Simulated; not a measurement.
# AlH₃ (singlet): SPW92, PBE, r2SCAN, PBE0, B3LYP, wB97M-V over vertical spin and charge gaps and displaced geometries, cc-pVDZ

How well do these functionals follow the top wave-function level for AlH₃ (singlet) over vertical spin and charge gaps and displaced geometries?

The runs use an electronic-structure code, Gaussian basis; cc-pVDZ, all electrons in the functionals.

The runs, in order: SPW92, PBE, r2SCAN, PBE0, B3LYP, wB97M-V, at charge 0, singlet; charge 0, triplet; charge 1, doublet; displaced geometry v1; displaced geometry v2 (not every functional at every point).

25 further runs of the same task are left out: 8 for a known fault of the program, 6 that didn't finish, 11 set aside as unsound or not needed.

## (1) The system

The geometry is a PBE0/def2-TZVP stationary point (not a proven minimum).

4 atoms, charge 0, spin multiplicity 1.

Atoms are counted from 1 here; the program's logs count them from 0.

Bond lengths: Al1–H2 1.586 Å, Al1–H3 1.586 Å, Al1–H4 1.586 Å. Angles: H2–Al1–H3 120.0°, H2–Al1–H4 120.0°, H3–Al1–H4 120.0°.

No dispersion term is added; wB97M-V holds VV10 nonlocal correlation. B3LYP takes the VWN-RPA correlation.

The geometry shown and the zero of energy belong to the point charge 0, singlet. The yardstick, FCI, and other wave-function levels (R restricted, U unrestricted, valence and pair active spaces) come from earlier runs.

## (2) SPW92, charge 0, singlet

in.yaml

```yaml
crystal:
  periodic: [false, false, false]
  atoms:
    - {symbol: Al, position_ang: [0.000000, 0.000000, 0.000000]}
    - {symbol: H, position_ang: [1.585776, 0.015051, -0.000083]}
    - {symbol: H, position_ang: [-0.805923, 1.365794, -0.002790]}
    - {symbol: H, position_ang: [-0.779853, -1.380845, 0.002873]}
basis:
  gaussian: {orbitals: cc-pVDZ}
hamiltonian: {xc: {name: SPW92}}
```

Launch:

```sh
> dft run in.yaml --threads 1 --pin off --events-out ev --progress --plain --max-ram 2393MiB
```

Output (excerpt; [...] marks lines left out):

```text
Functional definition: SPW92
  name "SPW92"
  cite "Dirac, Proc. Camb. Phil. Soc. 26, 376 (1930) doi:10.1017/S0305004100016108"
  cite "Slater, Phys. Rev. 81, 385 (1951) doi:10.1103/PhysRev.81.385"
  cite "Perdew & Wang, Phys. Rev. B 45, 13244 (1992) doi:10.1103/PhysRevB.45.13244"
[...]
308 factors; integrals over basis functions are off by at most 1.0e-3 eV
[...]
mean field -6614.60245441 eV, -243.0821566609 hartree, gradient 1.0e-5 eV, S^2 0.000000; 0 other end points of the search recorded, 0 dependent functions left out
reference -6614.60249020 eV, -243.0821579762 hartree; 8, 8 occupied and 25, 25 virtual orbitals, 308 factors
Total energy: -6614.60249020 eV, -243.0821579762 hartree
```

Wall time 0.27 s (1 thread of Intel Xeon Platinum 8375C at 2.90GHz, shared host).

## (3) SPW92, displaced geometry v2

in.yaml

```yaml
crystal:
  periodic: [false, false, false]
  atoms:
    - {symbol: Al, position_ang: [0.008676, 0.003191, -0.001231]}
    - {symbol: H, position_ang: [1.429578, 0.026616, 0.010280]}
    - {symbol: H, position_ang: [-0.885501, 1.344935, -0.000607]}
    - {symbol: H, position_ang: [-0.776322, -1.456973, 0.023270]}
basis:
  gaussian: {orbitals: cc-pVDZ}
hamiltonian: {xc: {name: SPW92}}
```

The command is unchanged.

Output (excerpt; [...] marks lines left out):

```text
Functional definition: SPW92
  name "SPW92"
  cite "Dirac, Proc. Camb. Phil. Soc. 26, 376 (1930) doi:10.1017/S0305004100016108"
  cite "Slater, Phys. Rev. 81, 385 (1951) doi:10.1103/PhysRev.81.385"
  cite "Perdew & Wang, Phys. Rev. B 45, 13244 (1992) doi:10.1103/PhysRevB.45.13244"
[...]
308 factors; integrals over basis functions are off by at most 1.2e-3 eV
[...]
mean field -6614.32898123 eV, -243.0721067069 hartree, gradient 6.6e-5 eV, S^2 0.000000; 0 other end points of the search recorded, 0 dependent functions left out
reference -6614.32901717 eV, -243.0721080276 hartree; 8, 8 occupied and 25, 25 virtual orbitals, 308 factors
Total energy: -6614.32901717 eV, -243.0721080276 hartree
```

Run time: 0.36 s. Hardware: 1 thread of Intel Xeon Platinum 8375C at 2.90GHz, shared host.

From charge 0, singlet: +0.273 eV.

## (4) PBE, charge 0, singlet

in.yaml

```yaml
crystal:
  periodic: [false, false, false]
  atoms:
    - {symbol: Al, position_ang: [0.000000, 0.000000, 0.000000]}
    - {symbol: H, position_ang: [1.585776, 0.015051, -0.000083]}
    - {symbol: H, position_ang: [-0.805923, 1.365794, -0.002790]}
    - {symbol: H, position_ang: [-0.779853, -1.380845, 0.002873]}
basis:
  gaussian: {orbitals: cc-pVDZ}
hamiltonian: {xc: {name: PBE}}
output: {orbitals: {seedname: orbitals}}
```

Launched as before.

Output (excerpt; [...] marks lines left out):

```text
Functional definition: PBE
  name "PBE"
  cite "Perdew, Burke & Ernzerhof, Phys. Rev. Lett. 77, 3865 (1996) doi:10.1103/PhysRevLett.77.3865"
  parent pbe
[...]
308 factors; integrals over basis functions are off by at most 1.0e-3 eV
[...]
mean field -6640.56760652 eV, -244.0363584011 hartree, gradient 9.7e-6 eV, S^2 0.000000; 0 other end points of the search recorded, 0 dependent functions left out
reference -6640.56764462 eV, -244.0363598014 hartree; 8, 8 occupied and 25, 25 virtual orbitals, 308 factors
Total energy: -6640.56764462 eV, -244.0363598014 hartree
```

Wall time 0.39 s (1 thread of Intel Xeon Platinum 8375C at 2.90GHz, shared host).

## (5) PBE, charge 0, triplet

in.yaml: that of step 4 with these lines changed.

```diff
@@ -9,2 +9,3 @@
   gaussian: {orbitals: cc-pVDZ}
+magnetization: {spin_polarized: true, initial_magnetization: 2}
 hamiltonian: {xc: {name: PBE}}
```

Launched as before.

Output (excerpt; [...] marks lines left out):

```text
Functional definition: PBE
  name "PBE"
  cite "Perdew, Burke & Ernzerhof, Phys. Rev. Lett. 77, 3865 (1996) doi:10.1103/PhysRevLett.77.3865"
  parent pbe
[...]
308 factors; integrals over basis functions are off by at most 1.0e-3 eV
[...]
mean field -6636.04737118 eV, -243.8702428166 hartree, gradient 1.5e-5 eV, S^2 2.002745; 5 other end points of the search recorded, 0 dependent functions left out
reference -6636.04741289 eV, -243.8702443493 hartree; 9, 7 occupied and 24, 26 virtual orbitals, 308 factors
Total energy: -6636.04741289 eV, -243.8702443493 hartree
```

Wall time 2.1 s (1 thread of Intel Xeon Platinum 8375C at 2.90GHz, shared host).

From the report: ⟨S²⟩ of the determinant 2.003 (pure triplet: 2.00).

From charge 0, singlet: +4.520 eV.

## (6) PBE, charge 1, doublet

in.yaml: that of step 5 with these lines changed.

```diff
@@ -9,3 +9,4 @@
   gaussian: {orbitals: cc-pVDZ}
-magnetization: {spin_polarized: true, initial_magnetization: 2}
+total_charge: 1
+magnetization: {spin_polarized: true, initial_magnetization: 1}
 hamiltonian: {xc: {name: PBE}}
```

The command is unchanged.

Output (excerpt; [...] marks lines left out):

```text
Functional definition: PBE
  name "PBE"
  cite "Perdew, Burke & Ernzerhof, Phys. Rev. Lett. 77, 3865 (1996) doi:10.1103/PhysRevLett.77.3865"
  parent pbe
[...]
308 factors; integrals over basis functions are off by at most 1.0e-3 eV
[...]
mean field -6629.67437136 eV, -243.6360393927 hartree, gradient 8.6e-6 eV, S^2 0.756438; 5 other end points of the search recorded, 0 dependent functions left out
reference -6629.67441029 eV, -243.6360408236 hartree; 8, 7 occupied and 25, 26 virtual orbitals, 308 factors
Total energy: -6629.67441029 eV, -243.6360408236 hartree
```

Wall time 1.9 s (1 thread of Intel Xeon Platinum 8375C at 2.90GHz, shared host).

From the report: ⟨S²⟩ of the determinant 0.756 (pure doublet: 0.75).

From charge 0, singlet: +10.893 eV.

## (7) PBE, displaced geometry v1

in.yaml

```yaml
crystal:
  periodic: [false, false, false]
  atoms:
    - {symbol: Al, position_ang: [0.000314, -0.000248, 0.002986]}
    - {symbol: H, position_ang: [1.585257, -0.001339, -0.008250]}
    - {symbol: H, position_ang: [-0.758478, 1.408714, -0.053571]}
    - {symbol: H, position_ang: [-0.835185, -1.400740, -0.018105]}
basis:
  gaussian: {orbitals: cc-pVDZ}
hamiltonian: {xc: {name: PBE}}
output: {orbitals: {seedname: orbitals}}
```

Launched as before.

Output (excerpt; [...] marks lines left out):

```text
Functional definition: PBE
  name "PBE"
  cite "Perdew, Burke & Ernzerhof, Phys. Rev. Lett. 77, 3865 (1996) doi:10.1103/PhysRevLett.77.3865"
  parent pbe
[...]
308 factors; integrals over basis functions are off by at most 1.1e-3 eV
[...]
mean field -6640.56565577 eV, -244.0362867124 hartree, gradient 3.7e-5 eV, S^2 0.000000; 0 other end points of the search recorded, 0 dependent functions left out
reference -6640.56569368 eV, -244.0362881055 hartree; 8, 8 occupied and 25, 25 virtual orbitals, 308 factors
Total energy: -6640.56569368 eV, -244.0362881055 hartree
```

Run time: 0.33 s. Hardware: 1 thread of Intel Xeon Platinum 8375C at 2.90GHz, shared host.

From charge 0, singlet: +0.002 eV.

## (8) PBE, displaced geometry v2

in.yaml

```yaml
crystal:
  periodic: [false, false, false]
  atoms:
    - {symbol: Al, position_ang: [0.008676, 0.003191, -0.001231]}
    - {symbol: H, position_ang: [1.429578, 0.026616, 0.010280]}
    - {symbol: H, position_ang: [-0.885501, 1.344935, -0.000607]}
    - {symbol: H, position_ang: [-0.776322, -1.456973, 0.023270]}
basis:
  gaussian: {orbitals: cc-pVDZ}
hamiltonian: {xc: {name: PBE}}
output: {orbitals: {seedname: orbitals}}
```

Launched as before.

Output (excerpt; [...] marks lines left out):

```text
Functional definition: PBE
  name "PBE"
  cite "Perdew, Burke & Ernzerhof, Phys. Rev. Lett. 77, 3865 (1996) doi:10.1103/PhysRevLett.77.3865"
  parent pbe
[...]
308 factors; integrals over basis functions are off by at most 1.2e-3 eV
[...]
mean field -6640.29382535 eV, -244.0262971287 hartree, gradient 1.6e-5 eV, S^2 0.000000; 0 other end points of the search recorded, 0 dependent functions left out
reference -6640.29386368 eV, -244.0262985373 hartree; 8, 8 occupied and 25, 25 virtual orbitals, 308 factors
Total energy: -6640.29386368 eV, -244.0262985373 hartree
```

Wall time 0.36 s (1 thread of Intel Xeon Platinum 8375C at 2.90GHz, shared host).

From charge 0, singlet: +0.274 eV.

## (9) r2SCAN, charge 0, singlet

in.yaml

```yaml
crystal:
  periodic: [false, false, false]
  atoms:
    - {symbol: Al, position_ang: [0.000000, 0.000000, 0.000000]}
    - {symbol: H, position_ang: [1.585776, 0.015051, -0.000083]}
    - {symbol: H, position_ang: [-0.805923, 1.365794, -0.002790]}
    - {symbol: H, position_ang: [-0.779853, -1.380845, 0.002873]}
basis:
  gaussian: {orbitals: cc-pVDZ}
hamiltonian: {xc: {name: r2SCAN}}
output: {forces: true}
```

Launched as before.

Output (excerpt; [...] marks lines left out):

```text
Functional definition: r2SCAN
  name "r2SCAN"
  cite "Furness, Kaplan, Ning, Perdew & Sun, J. Phys. Chem. Lett. 11, 8208 (2020) doi:10.1021/acs.jpclett.0c02405"
  cite "Furness, Kaplan, Ning, Perdew & Sun, J. Phys. Chem. Lett. 11, 9248 (2020) doi:10.1021/acs.jpclett.0c03077"
  parent r2scan
[...]
308 factors; integrals over basis functions are off by at most 1.0e-3 eV
[...]
Total energy: -6643.79901098 eV, -244.1551103249 hartree
Atom 0 at     0.000000     0.000000     0.000000 Å, force     0.000113     0.000001    -0.000000 eV/Å
Atom 1 at     1.585776     0.015051    -0.000083 Å, force     0.098399     0.000934    -0.000005 eV/Å
Atom 2 at    -0.805923     1.365794    -0.002790 Å, force    -0.050065     0.084768    -0.000173 eV/Å
Atom 3 at    -0.779853    -1.380845     0.002873 Å, force    -0.048447    -0.085703     0.000178 eV/Å
Dipole moment:     0.000001     0.000000    -0.000000 e Å
```

Wall time 0.78 s (1 thread of Intel Xeon Platinum 8375C at 2.90GHz, shared host).

## (10) r2SCAN, charge 0, triplet

in.yaml: that of step 9 with these lines changed.

```diff
@@ -9,2 +9,3 @@
   gaussian: {orbitals: cc-pVDZ}
+magnetization: {spin_polarized: true, initial_magnetization: 2}
 hamiltonian: {xc: {name: r2SCAN}}
```

Same command.

Output:

```text
Functional definition: r2SCAN
  name "r2SCAN"
  cite "Furness, Kaplan, Ning, Perdew & Sun, J. Phys. Chem. Lett. 11, 8208 (2020) doi:10.1021/acs.jpclett.0c02405"
  cite "Furness, Kaplan, Ning, Perdew & Sun, J. Phys. Chem. Lett. 11, 9248 (2020) doi:10.1021/acs.jpclett.0c03077"
  parent r2scan
  parameter k0 = 0.174
  parameter k1 = 0.065
  parameter a1 = 4.9479
  exchange = r2scan_x(k0 = k0, k1 = k1, a1 = a1)
  correlation = r2scan_c
308 factors; integrals over basis functions are off by at most 1.0e-3 eV
mean field evaluation 1: about -6638.7074 eV, gradient 6.6e0 eV
mean field evaluation 2: about -6637.2873 eV, gradient 1.2e1 eV
mean field evaluation 4: about -6638.8096 eV, gradient 5.2e0 eV
mean field evaluation 8: about -6639.0231 eV, gradient 3.6e0 eV
mean field evaluation 16: about -6638.2781 eV, gradient 8.0e0 eV
mean field evaluation 32: about -6639.1979 eV, gradient 1.1e-3 eV
mean field -6639.19786937 eV, -243.9860214895 hartree, gradient 1.2e-5 eV, S^2 2.007561; 4 other end points of the search recorded, 0 dependent functions left out
the calculation of the forces begins
reference -6639.19788486 eV, -243.9860220585 hartree; 9, 7 occupied and 24, 26 virtual orbitals, 308 factors
Total energy: -6639.19788486 eV, -243.9860220585 hartree
Atom 0 at     0.000000     0.000000     0.000000 Å, force    -2.056553    -0.019520     0.000108 eV/Å
Atom 1 at     1.585776     0.015051    -0.000083 Å, force     1.309474     0.012429    -0.000069 eV/Å
Atom 2 at    -0.805923     1.365794    -0.002790 Å, force     0.366154     0.781682    -0.001624 eV/Å
Atom 3 at    -0.779853    -1.380845     0.002873 Å, force     0.380925    -0.774592     0.001585 eV/Å
Dipole moment:     0.263736     0.002503    -0.000014 e Å
```

It took 3.8 s on 1 thread of Intel Xeon Platinum 8375C at 2.90GHz, shared host.

From the report: ⟨S²⟩ of the determinant 2.008 (pure triplet: 2.00).

From charge 0, singlet: +4.601 eV.

## (11) r2SCAN, charge 1, doublet

in.yaml: that of step 10 with these lines changed.

```diff
@@ -9,3 +9,4 @@
   gaussian: {orbitals: cc-pVDZ}
-magnetization: {spin_polarized: true, initial_magnetization: 2}
+total_charge: 1
+magnetization: {spin_polarized: true, initial_magnetization: 1}
 hamiltonian: {xc: {name: r2SCAN}}
```

The command is unchanged.

Output:

```text
Functional definition: r2SCAN
  name "r2SCAN"
  cite "Furness, Kaplan, Ning, Perdew & Sun, J. Phys. Chem. Lett. 11, 8208 (2020) doi:10.1021/acs.jpclett.0c02405"
  cite "Furness, Kaplan, Ning, Perdew & Sun, J. Phys. Chem. Lett. 11, 9248 (2020) doi:10.1021/acs.jpclett.0c03077"
  parent r2scan
  parameter k0 = 0.174
  parameter k1 = 0.065
  parameter a1 = 4.9479
  exchange = r2scan_x(k0 = k0, k1 = k1, a1 = a1)
  correlation = r2scan_c
308 factors; integrals over basis functions are off by at most 1.0e-3 eV
mean field evaluation 1: about -6632.2245 eV, gradient 7.4e0 eV
mean field evaluation 2: about -6631.2231 eV, gradient 1.1e1 eV
mean field evaluation 4: about -6632.5402 eV, gradient 4.1e0 eV
mean field evaluation 8: about -6632.5789 eV, gradient 4.0e0 eV
mean field evaluation 16: about -6632.8083 eV, gradient 4.5e-4 eV
mean field evaluation 32: about -6632.7638 eV, gradient 1.1e0 eV
mean field -6632.80830347 eV, -243.7512092735 hartree, gradient 8.0e-6 eV, S^2 0.765714; 5 other end points of the search recorded, 0 dependent functions left out
the calculation of the forces begins
reference -6632.80831771 eV, -243.7512097969 hartree; 8, 7 occupied and 25, 26 virtual orbitals, 308 factors
Total energy: -6632.80831771 eV, -243.7512097969 hartree
Atom 0 at     0.000000     0.000000     0.000000 Å, force    -2.513294    -0.023855     0.000132 eV/Å
Atom 1 at     1.585776     0.015051    -0.000083 Å, force     1.617282     0.015350    -0.000085 eV/Å
Atom 2 at    -0.805923     1.365794    -0.002790 Å, force     0.441075     0.734491    -0.001529 eV/Å
Atom 3 at    -0.779853    -1.380845     0.002873 Å, force     0.454937    -0.725986     0.001482 eV/Å
Dipole moment:     0.277969     0.002638    -0.000015 e Å
```

Run time: 3.5 s. Hardware: 1 thread of Intel Xeon Platinum 8375C at 2.90GHz, shared host.

From the report: ⟨S²⟩ of the determinant 0.766 (pure doublet: 0.75).

From charge 0, singlet: +10.991 eV.

(Part 1 of 3 ends here.)
